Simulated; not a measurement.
**MgNH (triplet): one geometry, many settings at distance N1–Mg2 = 2.297 Å**

Aim: run MgNH (triplet) at one geometry under a spread of methods and options, and see what each costs and gives.

Program: an electronic-structure code, Gaussian basis. Level of theory: the settings change from run to run. These are calculated values, not measurements.

29 further runs of the same task are left out: 14 for a known fault of the program, 12 that didn't finish, 3 set aside as unsound or not needed. Runs told in other sessions of the task aren't counted.

## 1. What is computed

The geometry derives from a PBE0/def2-TZVP stationary point (not a proven minimum). One bond is set to the value named and the two fragments are kept rigid.

3 atoms, charge 0, spin multiplicity 3.

Atoms are counted from 1 here; the program's logs count them from 0.

Bond lengths: N1–Mg2 2.297 Å, N1–H3 1.011 Å. Angles: Mg2–N1–H3 180.0°.

## 2. MP2 on ROHF/6-31G

in.yaml reads:

```yaml
crystal:
  periodic: [false, false, false]
  atoms:
    - {symbol: N, position_ang: [0.000000, 0.000000, 0.428667]}
    - {symbol: Mg, position_ang: [0.000000, 0.000000, -1.868333]}
    - {symbol: H, position_ang: [0.000000, 0.000000, 1.439667]}
basis:
  gaussian: {orbitals: 6-31G}
magnetization: {spin_polarized: false, initial_magnetization: 2}
correlation: {method: mp2, electrons: outside_noble_gas}
accuracy: high
scf: {lower_state_search: off}
```

Command:

```sh
> dft run in.yaml --threads 1 --pin off --events-out ev --progress --plain --max-ram 2393MiB
```

Standard output:

```text
Functional definition: HF
  name "HF"
  cite "Fock, Z. Phys. 61, 126 (1930) doi:10.1007/BF01340294"
  parent pbe
  exchange = exact_x
  correlation = 0
these checks for a lower state are left out or cut short: stability, starts, cluster_reference, orbital_swaps, neighbouring_geometries, increment
526 factors; integrals over basis functions are off by at most 3.6e-9 eV
mean field evaluation 1: about -6923.8831 eV, gradient 2.2e1 eV
mean field evaluation 2: about -6923.9017 eV, gradient 2.2e1 eV
mean field evaluation 4: about -6925.3810 eV, gradient 4.7e0 eV
mean field evaluation 8: about -6925.8079 eV, gradient 7.5e-1 eV
mean field evaluation 16: about -6925.8164 eV, gradient 1.1e-5 eV
mean field -6925.81644390 eV, -254.5190598261 hartree, gradient 1.7e-8 eV, S^2 2.000000; 0 other end points of the search recorded, 0 dependent functions left out
6 core orbitals not correlated: weight in the atoms' cores, before any rotation towards them, 1.000 or more for the frozen orbitals, at most 0.000 for the correlated occupied ones
reference -6925.81644390 eV, -254.5190598261 hartree; 5, 3 occupied and 13, 15 virtual orbitals, 526 factors
second order -2.58561622 eV of doubles, -0.02617119 eV of singles
Total energy: -6928.42823130 eV, -254.6150412429 hartree
Checks for a lower state left out: stability, starts, cluster_reference, orbital_swaps, neighbouring_geometries, increment
```

Run time: 0.21 s. Hardware: 1 thread of Arm Neoverse V2, shared host.

## 3. BCCD(T) on ROHF/def2-SVPD

in.yaml: that of step 2 with these lines changed.

```diff
@@ -7,5 +7,5 @@
 basis:
-  gaussian: {orbitals: 6-31G}
+  gaussian: {orbitals: def2-SVPD, fitting: {mean_field: def2-universal-jkfit}}
 magnetization: {spin_polarized: false, initial_magnetization: 2}
-correlation: {method: mp2, electrons: outside_noble_gas}
+correlation: {method: bccd_t, electrons: valence}
 accuracy: high
```

The command is unchanged.

Standard output (excerpt; [...] marks lines left out):

```text
Functional definition: HF
  name "HF"
  cite "Fock, Z. Phys. 61, 126 (1930) doi:10.1007/BF01340294"
  parent pbe
[...]
207 factors; integrals over basis functions are off by at most 2.4e-1 eV
[...]
mean field -6923.68455704 eV, -254.4407144295 hartree, gradient 4.4e-8 eV, S^2 2.000000; 0 other end points of the search recorded, 0 dependent functions left out
2 core orbitals not correlated: weight in the atoms' cores, before any rotation towards them, 1.000 or more for the frozen orbitals, at most 0.000 for the correlated occupied ones
reference -6923.68455704 eV, -254.4407144295 hartree; 9, 7 occupied and 38, 40 virtual orbitals, 207 factors
second order -4.74479187 eV of doubles, -0.07557403 eV of singles
cycle   1  -5.07443833 eV  change   -2.5e-1 eV  update   7.0e-2
[...]
cycle  27  -5.24440894 eV  change  -6.8e-10 eV  update   1.5e-9
perturbative correction -0.19566420 eV, -0.0071905268 hartree
Total energy: -6929.12463018 eV, -254.6406334299 hartree
Checks for a lower state left out: stability, starts, cluster_reference, orbital_swaps, neighbouring_geometries, increment
```

Run time: 2.3 s. Hardware: 1 thread of Arm Neoverse V2, shared host.

From the report: correlation -5.4401 eV; largest double amplitude 0.03.

## 4. NEVPT2(8,7)/6-31G

in.yaml reads:

```yaml
crystal:
  periodic: [false, false, false]
  atoms:
    - {symbol: N, position_ang: [0.000000, 0.000000, 0.428667]}
    - {symbol: Mg, position_ang: [0.000000, 0.000000, -1.868333]}
    - {symbol: H, position_ang: [0.000000, 0.000000, 1.439667]}
basis:
  gaussian: {orbitals: 6-31G}
magnetization: {spin_polarized: false, initial_magnetization: 2}
correlation: {method: sc_nevpt2, electrons: valence, active_space: {window: {electrons: 8, orbitals: 7}}}
scf: {lower_state_search: light}
output: {forces: true}
```

Launched as before.

Standard output (excerpt; [...] marks lines left out):

```text
Functional definition: HF
  name "HF"
  cite "Fock, Z. Phys. 61, 126 (1930) doi:10.1007/BF01340294"
  parent pbe
[...]
296 factors; integrals over basis functions are off by at most 3.0e-4 eV
[...]
mean field -6925.82840990 eV, -254.5194995689 hartree, gradient 2.8e-6 eV, S^2 2.000000; 9 other end points of the search recorded, 0 dependent functions left out
reference -6925.82840990 eV, -254.5194995689 hartree; 11, 9 occupied and 13, 15 virtual orbitals, 296 factors
state -6927.04768712 eV, -254.5643071801 hartree
state -6927.04768712 eV, -254.5643071801 hartree; corrected -6928.51149338 eV, -254.6181010679 hartree
state -6926.89355330 eV, -254.5586428667 hartree
state -6926.89355330 eV, -254.5586428667 hartree; corrected -6928.18372358 eV, -254.6060557499 hartree
state -6927.04768712 eV, -254.5643071801 hartree; corrected -6928.51149338 eV, -254.6181010679 hartree
state -6926.53034292 eV, -254.5452951313 hartree
state -6926.53034292 eV, -254.5452951313 hartree; corrected -6928.05978500 eV, -254.6015010912 hartree
state -6927.04768712 eV, -254.5643071801 hartree; corrected -6928.51149338 eV, -254.6181010679 hartree
state -6927.01644530 eV, -254.5631590646 hartree
state -6927.01644530 eV, -254.5631590646 hartree; corrected -6928.48384804 eV, -254.6170851205 hartree
state -6927.04768712 eV, -254.5643071801 hartree; corrected -6928.51149338 eV, -254.6181010679 hartree
[...]
the orbitals are reached from a further start. From the first start the search ends at -6926.89352941 eV, -254.5586419889 hartree
[...]
WARN: the results are in doubt because the forces break the atoms' symmetry
Total energy: -6928.51149338 eV, -254.6181010679 hartree
Atom 0 at     0.000000     0.000000     0.428667 Å, force     0.054975     0.000001    -4.003175 eV/Å
Atom 1 at     0.000000     0.000000    -1.868333 Å, force    -0.016802    -0.000000     3.109547 eV/Å
Atom 2 at     0.000000     0.000000     1.439667 Å, force    -0.038174    -0.000001     0.893628 eV/Å
Dipole moment:     0.002630     0.000000    -0.476587 e Å
In doubt: the forces break the atoms' symmetry
```

It took 8.5 s on 1 thread of Arm Neoverse V2, shared host.

From the report: 1,225 determinants; active occupations 2.00, 1.98, 1.97, 1.00, 1.00, 0.03, 0.02. The program marks this result as in doubt; its last lines say why.

## 5. CASSCF(4,4)/6-31G

in.yaml: that of step 4 with these lines changed.

```diff
@@ -9,4 +9,4 @@
 magnetization: {spin_polarized: false, initial_magnetization: 2}
-correlation: {method: sc_nevpt2, electrons: valence, active_space: {window: {electrons: 8, orbitals: 7}}}
-scf: {lower_state_search: light}
+correlation: {active_space: {window: {electrons: 4, orbitals: 4}, states: [{multiplicity: 3, weights: [1, 1, 1]}]}}
+accuracy: high
 output: {forces: true}
```

The command is unchanged.

Standard output (excerpt; [...] marks lines left out):

```text
Functional definition: HF
  name "HF"
  cite "Fock, Z. Phys. 61, 126 (1930) doi:10.1007/BF01340294"
  parent pbe
[...]
526 factors; integrals over basis functions are off by at most 3.6e-9 eV
[...]
mean field -6925.82849504 eV, -254.5195026975 hartree, gradient 6.1e-8 eV, S^2 2.000000; 9 other end points of the search recorded, 0 dependent functions left out
reference -6925.82849504 eV, -254.5195026975 hartree; 11, 9 occupied and 13, 15 virtual orbitals, 526 factors
state -6925.90988727 eV, -254.5224938067 hartree
state -6925.29746962 eV, -254.4999878735 hartree
state -6925.27688315 eV, -254.4992313345 hartree
[...]
Total energy: -6925.49474668 eV, -254.5072376716 hartree
Atom 0 at     0.000000     0.000000     0.428667 Å, force     0.000000    -0.000000    -1.976896 eV/Å
Atom 1 at     0.000000     0.000000    -1.868333 Å, force    -0.000000    -0.000000     1.889734 eV/Å
Atom 2 at     0.000000     0.000000     1.439667 Å, force    -0.000000    -0.000000     0.087162 eV/Å
Dipole moment:     0.000000     0.000000     0.081138 e Å
```

It took 1.1 s on 1 thread of Arm Neoverse V2, shared host.

From the report: 36 determinants; active occupations (of the averaged states) 1.33, 1.33, 1.29, 0.05.

## 6. CCSDT(Q)/B on UHF/6-31G

in.yaml reads:

```yaml
crystal:
  periodic: [false, false, false]
  atoms:
    - {symbol: N, position_ang: [0.000000, 0.000000, 0.428667]}
    - {symbol: Mg, position_ang: [0.000000, 0.000000, -1.868333]}
    - {symbol: H, position_ang: [0.000000, 0.000000, 1.439667]}
basis:
  gaussian: {orbitals: 6-31G}
magnetization: {spin_polarized: true, initial_magnetization: 2}
correlation: {method: ccsdt_q_b, electrons: outside_noble_gas}
output: {forces: true}
```

The command is unchanged.

Standard output (excerpt; [...] marks lines left out):

```text
Functional definition: HF
  name "HF"
  cite "Fock, Z. Phys. 61, 126 (1930) doi:10.1007/BF01340294"
  parent pbe
[...]
501 factors; integrals over basis functions are off by at most 6.5e-8 eV
[...]
mean field -6926.00771503 eV, -254.5260889107 hartree, gradient 2.2e-6 eV, S^2 2.263166; 14 other end points of the search recorded, 0 dependent functions left out
determinant -6926.00771503 eV, -254.5260889107 hartree, with singles and doubles -6928.71825567 eV, -254.6256994419 hartree
determinant -6925.87689925 eV, -254.5212815196 hartree, with singles and doubles -6928.82136281 eV, -254.6294885594 hartree
determinant -6925.68646365 eV, -254.5142831402 hartree, with singles and doubles -6928.76310217 eV, -254.6273475204 hartree
determinant -6923.67804588 eV, -254.4404751487 hartree, with singles and doubles -6925.87936664 eV, -254.5213721945 hartree
[...]
6 core orbitals not correlated: weight in the atoms' cores, before any rotation towards them, 1.000 or more for the frozen orbitals, at most 0.000 for the correlated occupied ones
reference -6925.87689925 eV, -254.5212815196 hartree; 5, 3 occupied and 13, 15 virtual orbitals, 501 factors
second order -2.56824191 eV of doubles, -0.00000000 eV of singles
cycle   1  -2.72285411 eV  change   -1.5e-1 eV  update   8.8e-2
[...]
cycle  26  -3.05801933 eV  change   -9.2e-8 eV  update   6.9e-7
perturbative correction -0.01027854 eV, -0.0003777294 hartree
[...]
Total energy: -6928.94519712 eV, -254.6340393866 hartree
Atom 0 at     0.000000     0.000000     0.428667 Å, force     0.000000    -0.000000    -3.653034 eV/Å
Atom 1 at     0.000000     0.000000    -1.868333 Å, force    -0.000000    -0.000000     2.850991 eV/Å
Atom 2 at     0.000000     0.000000     1.439667 Å, force    -0.000000     0.000000     0.802043 eV/Å
Dipole moment:     0.000000     0.000000    -0.328999 e Å
```

Wall time 12 s (1 thread of Arm Neoverse V2, shared host).

From the report: ⟨S²⟩ of the determinant 2.013 (pure triplet: 2.00); correlation -3.0683 eV; T1 0.041; largest double amplitude 0.09.

## 7. CCSD(T) on UHF/6-31++G**

in.yaml: that of step 6 with these lines changed.

```diff
@@ -7,5 +7,4 @@
 basis:
-  gaussian: {orbitals: 6-31G}
+  gaussian: {orbitals: "6-31++G**"}
 magnetization: {spin_polarized: true, initial_magnetization: 2}
-correlation: {method: ccsdt_q_b, electrons: outside_noble_gas}
-output: {forces: true}
+correlation: {method: ccsd_t, electrons: all}
```

Launched as before.

Standard output (excerpt; [...] marks lines left out):

```text
Functional definition: HF
  name "HF"
  cite "Fock, Z. Phys. 61, 126 (1930) doi:10.1007/BF01340294"
  parent pbe
[...]
409 factors; integrals over basis functions are off by at most 6.6e-4 eV
[...]
mean field -6926.66051176 eV, -254.5500787479 hartree, gradient 1.5e-6 eV, S^2 2.020378; 15 other end points of the search recorded, 0 dependent functions left out
determinant -6926.66051176 eV, -254.5500787479 hartree, with singles and doubles -6931.66683191 eV, -254.7340576200 hartree
determinant -6926.53340163 eV, -254.5454075371 hartree, with singles and doubles -6931.22152213 eV, -254.7176927877 hartree
determinant -6926.49477492 eV, -254.5439880317 hartree, with singles and doubles -6931.21738451 eV, -254.7175407329 hartree
determinant -6926.38649823 eV, -254.5400089366 hartree, with singles and doubles -6931.47419261 eV, -254.7269782563 hartree
[...]
determinant -6923.31947139 eV, -254.4272977791 hartree, with singles and doubles -6927.46950534 eV, -254.5798087138 hartree
determinant -6926.66051176 eV, -254.5500787479 hartree, with singles and doubles -6931.67855732 eV, -254.7344885210 hartree
determinant -6926.53340163 eV, -254.5454075371 hartree, with singles and doubles -6931.21496990 eV, -254.7174519976 hartree
determinant -6926.49477492 eV, -254.5439880317 hartree, with singles and doubles -6931.21769820 eV, -254.7175522608 hartree
determinant -6926.38649823 eV, -254.5400089366 hartree, with singles and doubles -6931.66948560 eV, -254.7341551416 hartree
reference -6926.66051176 eV, -254.5500787479 hartree; 11, 9 occupied and 37, 39 virtual orbitals, 409 factors
second order -4.58164927 eV of doubles, -0.00000000 eV of singles
cycle   1  -5.01804584 eV  change   -2.8e-7 eV  update   3.5e-6
perturbative correction -0.14528314 eV, -0.0053390569 hartree
Total energy: -6931.82384074 eV, -254.7398275881 hartree
```

Run time: 23 s. Hardware: 1 thread of Arm Neoverse V2, shared host.

From the report: ⟨S²⟩ of the determinant 2.020 (pure triplet: 2.00); correlation -5.1633 eV; T1 0.016; largest double amplitude 0.05.

## 8. All runs side by side

Where basis and cores are those of an earlier FCI/6-31G run (-6928.9435 eV), and the records show the same count of frozen orbitals and kind of state, the miss against it is given; a blank cell means that this couldn't be shown. † marks a result that the program doubts.

```tsv
level	correlated	functions	energy (eV)	from FCI (meV)	time
MP2 on ROHF/6-31G	outside noble gas	24	-6928.4282	515.3	0.21 s
BCCD(T) on ROHF/def2-SVPD	valence	49	-6929.1246		2.3 s
NEVPT2(8,7)/6-31G †	valence	24	-6928.5115		8.5 s
CASSCF(4,4)/6-31G (mean of several states)		24	-6925.4947		1.1 s
CCSDT(Q)/B on UHF/6-31G	outside noble gas	24	-6928.9452	-1.7	12 s
CCSD(T) on UHF/6-31++G**	all	48	-6931.8238		23 s
```

## 9. Outcome

| quantity | value |
| --- | --- |
| runs | 6 |
| quickest | MP2 on ROHF/6-31G, 0.21 s |
| slowest | CCSD(T) on UHF/6-31++G**, 23 s |

In words: Total energies in different bases, with other cores or another treatment of relativity can't be set against each other. CCSD(T) on UHF/6-31++G** took 110 times as long as MP2 on ROHF/6-31G; the jobs differ in more than the method. Among the correlated runs with a miss given, it spans -2 to +515 meV.
